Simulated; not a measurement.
# HS− (quintet): trial inputs and their diagnosis

3 inputs are run for HS− (quintet) as typed; the log has to tell whether the result can be used and what must change.

Method: the settings change from run to run; program: unnamed code, Gaussian basis.

16 further runs of the same task are left out: 7 that didn't finish, 9 set aside as unsound or not needed.

### Step 1. The system

The geometry is a PBE0/def2-TZVPD stationary point (not a proven minimum) of the parent state, kept for this charge and spin.

2 atoms, charge -1, spin multiplicity 5.

Atoms are counted from 1 here; the program's logs count them from 0.

No contacts short enough for the rule that draws bonds.

### Step 2. Attempt 1

in.yaml reads:

```yaml
crystal:
  periodic: [false, false, false]
  atoms:
    - {symbol: S, position_ang: [0.000000, 0.000000, 0.000000]}
    - {symbol: H, position_ang: [0.000000, 0.000000, 1.948400]}
basis:
  gaussian: {orbitals: STO-3G}
total_charge: -1
magnetization: {spin_polarized: true, initial_magnetization: 4}
correlation: {method: ccsdt, electrons: valence}
scf: {lower_state_search: off}
output: {forces: true}
```

Command:

```bash
dft run in.yaml --threads 1 --pin off --events-out ev --progress --plain --max-ram 2393MiB
```

Log:

```text
Functional definition: HF
  name "HF"
  cite "Fock, Z. Phys. 61, 126 (1930) doi:10.1007/BF01340294"
  parent pbe
  exchange = exact_x
  correlation = 0
these checks for a lower state are left out or cut short: starts, cluster_reference, orbital_swaps, neighbouring_geometries, increment
143 factors; integrals over basis functions are off by at most 4.3e-8 eV
Error: 11 electrons of one spin do not fit in 10 independent orbitals
```

It took 0.18 s on 1 thread of Intel Xeon at 2.50GHz, shared host.

What is wrong: The run was refused. It says: «11 electrons of one spin do not fit in 10 independent orbitals».

### Step 3. Attempt 2

in.yaml reads:

```yaml
crystal:
  periodic: [false, false, false]
  atoms:
    - {symbol: S, position_ang: [0.000000, 0.000000, 0.000000]}
    - {symbol: H, position_ang: [0.000000, 0.000000, 1.948400]}
basis:
  gaussian: {orbitals: "6-31G*"}
total_charge: -1
magnetization: {spin_polarized: false, initial_magnetization: 4}
correlation: {method: full_ci, electrons: all}
```

Launched as before.

Log:

```text
Error: YAML parse error: error: line 10 column 23: unknown variant `full_ci`, expected one of mp2, rpa, ccsd, ccsd_t, bccd, bccd_t, ccsdt, ccsdt_q, ccsdt_q_b, ccsdtq, fci, sc_nevpt2, fic_nevpt4_sd, fic_mrcisd_q, fic_mrcisd_q_relaxed
  --> <input>:10:23
   |
 8 | total_charge: -1
 9 | magnetization: {spin_polarized: false, initial_magnetization: 4}
10 | correlation: {method: full_ci, electrons: all}
   |                       ^ unknown variant `full_ci`, expected one of mp2, rpa, ccsd, ccsd_t, bccd, bccd_t, ccsdt, ccsdt_q, ccsdt_q_b, ccsdtq, fci, sc_nevpt2, fic_nevpt4_sd, fic_mrcisd_q, fic_mrcisd_q_relaxed
```

Wall time 0.06 s (1 thread of Intel Xeon at 2.50GHz, shared host).

**Diagnosis.** The run was refused. The method's name isn't one that the program knows. Fix: name one from the list in the message.

### Step 4. Attempt 3

in.yaml reads:

```yaml
crystal:
  periodic: [false, false, false]
  atoms:
    - {symbol: S, position_ang: [0.000000, 0.000000, 0.000000]}
    - {symbol: H, position_ang: [0.000000, 0.000000, 1.948400]}
basis:
  gaussian: {orbitals: aug-cc-pVDZ}
total_charge: -1
magnetization: {spin_polarized: false, initial_magnetization: 4}
correlation: {method: ccsd, electrons: valence}
accuracy: high
multiplicity: 3
output: {forces: true}
```

Same command.

Log:

```text
Error: YAML parse error: error: line 12 column 1: unknown field `multiplicity`, expected one of crystal, accuracy, basis, kpoints, hamiltonian, magnetization, projection, total_charge, correlation, batch, efield, external_charges, scf, relax, neb, saddle, md, ramp, phonons, dielectric, real_time, elastic, magnetic_configurations, gw, evaluate, workflow, output, checkpoint, execution
  --> <input>:12:1
   |
10 | correlation: {method: ccsd, electrons: valence}
11 | accuracy: high
12 | multiplicity: 3
   | ^ unknown field `multiplicity`, expected one of crystal, accuracy, basis, kpoints, hamiltonian, magnetization, projection, total_charge, correlation, batch, efield, external_charges, scf, relax, neb, saddle, md, ramp, phonons, dielectric, real_time, elastic, magnetic_configurations, gw, evaluate, workflow, output, checkpoint, execution
13 | output: {forces: true}
   |
```

Wall time 0.06 s (1 thread of Intel Xeon at 2.50GHz, shared host).

Diagnosis: The run was refused. The input holds a key that the program doesn't read here. Fix: remove it or spell it as the reference does.

### Step 5. How the runs ended

```
attempt                     level    ended                                                           cause    time
      1       CCSDT on UHF/STO-3G  refused  11 electrons of one spin do not fit in 10 independent orbitals  0.18 s
      2          'full_ci'/6-31G*  refused              the method's name isn't one that the program knows  0.06 s
      3  CCSD on ROHF/aug-cc-pVDZ  refused        the input holds a key that the program doesn't read here  0.06 s
```

3 refused.
